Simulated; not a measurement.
Sr (fcc (Cu type), space group No. 225) at seven volumes, LDA in a plane-wave PAW code, scaled uniformly. One row is withheld.

```tsv
V (Å³/atom)	P (GPa)
44.007	1.67
45.458	1.07
46.909	?
48.359	0.08
49.810	-0.33
51.261	-0.69
52.712	-1.00
```

Fit the shown pressures and predict the withheld one.

P = (3/2)B₀(x^(7/2) − x^(5/2))[1 + (3/4)(B′ − 4)(x − 1)] with x = (V₀/V)^(2/3). Least squares on the six rows gives V₀ = 48.624 Å³/atom, B₀ = 14.2 GPa, B′ = 3.32. At V = 46.909, x = 1.0242 and P = 0.54 GPa. The run itself gave 0.54 GPa.

Space group Fm-3m (fcc (Cu type)). The LDA relaxation kept the symmetry of its start. The volume lies 12 % below the measured one (static lattice; 0 K; as given in Gábor I. Csonka, John P. Perdew, Adrienn Ruzsinszky et al., Physical Review B (2009), arXiv:0903.4037).

Potentials: the later of the program's two PAW sets.
